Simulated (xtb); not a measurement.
xtb input (GFN2-xTB):

```bash
xtb mol.xyz --gfn 2 --ohess tight --chrg 1 --uhf 1
```
mol.xyz:
```
7

C     -0.59586851    -0.00375582    -0.18790319
C      0.78244001     0.04602129     0.20541097
O      1.62478892    -0.88551329     0.05842554
H     -0.79877902     0.75601905    -0.82790154
H     -1.27367091     0.10433774     0.66402889
H     -0.87482703    -1.00173907    -0.62883716
H      1.09262516     0.94108900     0.69624072
```

Output:

```
-----------------------------------------------------------
     |                   =====================                   |
     |                           x T B                           |
     |                   =====================                   |
     |                         S. Grimme                         |
     |          Mulliken Center for Theoretical Chemistry        |
     |                    University of Bonn                     |
      -----------------------------------------------------------

   xtb is free software: you can redistribute it and/or modify it under
   the terms of the GNU Lesser General Public License as published by
   the Free Software Foundation, either version 3 of the License, or
   (at your option) any later version.

   xtb is distributed in the hope that it will be useful,
   but WITHOUT ANY WARRANTY; without even the implied warranty of
   MERCHANTABILITY or FITNESS FOR A PARTICULAR PURPOSE.  See the
   GNU Lesser General Public License for more details.

   Cite this work as:
   * C. Bannwarth, E. Caldeweyher, S. Ehlert, A. Hansen, P. Pracht,
     J. Seibert, S. Spicher, S. Grimme, WIREs Comput. Mol. Sci., 2020, 11,
     e01493. DOI: 10.1002/wcms.1493

   for GFN2-xTB:
   * C. Bannwarth, S. Ehlert and S. Grimme., J. Chem. Theory Comput., 2019,
     15, 1652-1671. DOI: 10.1021/acs.jctc.8b01176
   for GFN1-xTB:
   * S. Grimme, C. Bannwarth, P. Shushkov, J. Chem. Theory Comput., 2017,
     13, 1989-2009. DOI: 10.1021/acs.jctc.7b00118
   for GFN0-xTB:
   * P. Pracht, E. Caldeweyher, S. Ehlert, S. Grimme, ChemRxiv, 2019, preprint.
     DOI: 10.26434/chemrxiv.8326202.v1
   for GFN-FF:
   * S. Spicher and S. Grimme, Angew. Chem. Int. Ed., 2020, 59, 15665-15673.
     DOI: 10.1002/anie.202004239

   for ALPB and GBSA implicit solvation:
   * S. Ehlert, M. Stahn, S. Spicher, S. Grimme, J. Chem. Theory Comput.,
     2021, 17, 4250-4261. DOI: 10.1021/acs.jctc.1c00471

   for ddCOSMO and CPCM-X implicit solvation:
   * M. Stahn, S. Ehlert, S. Grimme, J. Phys. Chem. A,
     2023, XX, XXXX-XXXX. DOI: 10.1021/acs.jpca.3c04382

   for DFT-D4:
   * E. Caldeweyher, C. Bannwarth and S. Grimme, J. Chem. Phys., 2017,
     147, 034112. DOI: 10.1063/1.4993215
   * E. Caldeweyher, S. Ehlert, A. Hansen, H. Neugebauer, S. Spicher,
     C. Bannwarth and S. Grimme, J. Chem. Phys., 2019, 150, 154122.
     DOI: 10.1063/1.5090222
   * E. Caldeweyher, J.-M. Mewes, S. Ehlert and S. Grimme, Phys. Chem. Chem. Phys.
     2020, 22, 8499-8512. DOI: 10.1039/D0CP00502A

   for sTDA-xTB:
   * S. Grimme and C. Bannwarth, J. Chem. Phys., 2016, 145, 054103.
     DOI: 10.1063/1.4959605

   in the mass-spec context:
   * V. Asgeirsson, C. Bauer and S. Grimme, Chem. Sci., 2017, 8, 4879.
[...]
      molecular mass/u    :       44.0526397
   center of mass at/Å    :        0.6197905      -0.3149368       0.0377874
  moments of inertia/u·Å² :        0.7275646E+01   0.5191691E+02   0.5608194E+02
rotational constants/cm⁻¹ :        0.2316994E+01   0.3247041E+00   0.3005893E+00

 * 5 selected distances

     #   Z          #   Z                                           value/Å
     1   6 C        2   6 C                                       1.4712286 (max)
     2   6 C        3   8 O                                       1.1661281
     1   6 C        4   1 H                                       1.0949517 (min)
     1   6 C        5   1 H                                       1.0956114
     1   6 C        6   1 H                                       1.0996092

 * 3 distinct bonds (by element types)

   Z      Z             #   av. dist./Å        max./Å        min./Å
   1 H    6 C           3     1.0967241     1.0996092     1.0949517
   6 C    6 C           1     1.4712286     1.4712286     1.4712286
   6 C    8 O           1     1.1661281     1.1661281     1.1661281

           -------------------------------------------------
          |               Frequency Printout                |
           -------------------------------------------------
 projected vibrational frequencies (cm⁻¹)
eigval :       -0.00    -0.00     0.00     0.00     0.00     0.00
eigval :       70.31   459.70   717.32   917.68   945.05   998.55
eigval :     1045.65  1249.09  1283.57  1330.00  1898.35  2309.89
eigval :     2906.48  2951.87  2977.19
 reduced masses (amu)
   1: 11.63   2: 10.58   3: 13.58   4: 13.91   5: 10.16   6:  4.54   7:  3.48   8: 10.75
   9:  4.05  10:  9.31  11:  5.56  12:  5.58  13:  2.78  14:  1.77  15:  2.61  16:  1.56
Molecule has the following symmetry elements: (sigma)
It seems to be the Cs point group
  17: 13.47  18:  1.60  19:  1.69  20:  1.94  21:  1.59
 IR intensities (km·mol⁻¹)
   1: 28.54   2: 13.42   3:  5.60   4:  4.69   5: 27.19   6: 34.12   7:  4.22   8: 28.48
   9: 49.40  10: 16.67  11: 10.35  12: 19.91  13: 77.13  14: 78.47  15:156.46  16: 35.45
  17:235.25  18:110.61  19:132.07  20: 62.54  21: 66.94
 Raman intensities (Ä⁴*amu⁻¹)
   1:  0.00   2:  0.00   3:  0.00   4:  0.00   5:  0.00   6:  0.00   7:  0.00   8:  0.00
   9:  0.00  10:  0.00  11:  0.00  12:  0.00  13:  0.00  14:  0.00  15:  0.00  16:  0.00
  17:  0.00  18:  0.00  19:  0.00  20:  0.00  21:  0.00
 output can be read by thermo (or use thermo option).
 writing <g98.out> molden fake output.
 recommended (thermochemical) frequency scaling factor: 1.0
           -------------------------------------------------
          |             Thermodynamic Functions             |
           -------------------------------------------------

cs  symmetry found (for desy threshold:  0.10E+00) used in thermo

          ...................................................
          :                      SETUP                      :
          :.................................................:
          :  # frequencies                          15      :
          :  # imaginary freq.                       0      :
          :  linear?                             false      :
          :  only rotor calc.                    false      :
          :  symmetry                               cs      :
          :  rotational number                       1      :
          :  scaling factor                  1.0000000      :
          :  rotor cutoff                   50.0000000 cm⁻¹ :
          :  imag. cutoff                  -20.0000000 cm⁻¹ :
          :.................................................:

    mode    ω/cm⁻¹     T·S(HO)/kcal·mol⁻¹    T·S(FR)/kcal·mol⁻¹   T·S(vib)
   ------------------------------------------------------------------------
       1     70.31    -1.23575 ( 79.63%)    -0.95373 ( 20.37%)    -1.17831
   ------------------------------------------------------------------------

   temp. (K)  partition function   enthalpy   heat capacity  entropy
                                   cal/mol     cal/K/mol   cal/K/mol   J/K/mol
 298.15  VIB   4.20                  850.443      6.019      5.514
         ROT  0.111E+05              888.752      2.981     21.495
         INT  0.467E+05             1739.195      9.000     27.009
         TR   0.283E+27             1481.254      4.968     37.257
         TOT                        3220.4494    13.9682    64.2662   268.8898

       T/K    H(0)-H(T)+PV         H(T)/Eh          T*S/Eh         G(T)/Eh
   ------------------------------------------------------------------------
    298.15    0.513211E-02    0.553901E-01    0.305349E-01    0.248552E-01
   ------------------------------------------------------------------------

         :::::::::::::::::::::::::::::::::::::::::::::::::::::
         ::                  THERMODYNAMIC                  ::
         :::::::::::::::::::::::::::::::::::::::::::::::::::::
         :: total free energy          -9.781351520485 Eh   ::
         ::.................................................::
         :: total energy               -9.806206678679 Eh   ::
         :: zero point energy           0.050257993083 Eh   ::
         :: G(RRHO) w/o ZPVE           -0.025402834889 Eh   ::
         :: G(RRHO) contrib.            0.024855158194 Eh   ::
         :::::::::::::::::::::::::::::::::::::::::::::::::::::

optimized geometry written to: xtbopt.xyz

           -------------------------------------------------
          | TOTAL ENERGY               -9.806206678679 Eh   |
          | TOTAL ENTHALPY             -9.750816572861 Eh   |
          | TOTAL FREE ENERGY          -9.781351520485 Eh   |
          | GRADIENT NORM               0.000424556930 Eh/α |
          | HOMO-LUMO GAP               3.830719354700 eV   |
           -------------------------------------------------

------------------------------------------------------------------------
Note: The following floating-point exceptions are signalling: IEEE_DENORMAL
normal termination of xtb
------------------------------------------------------------------------
 total:
 SCF:
 ANC optimizer:
 analytical hessian:
```
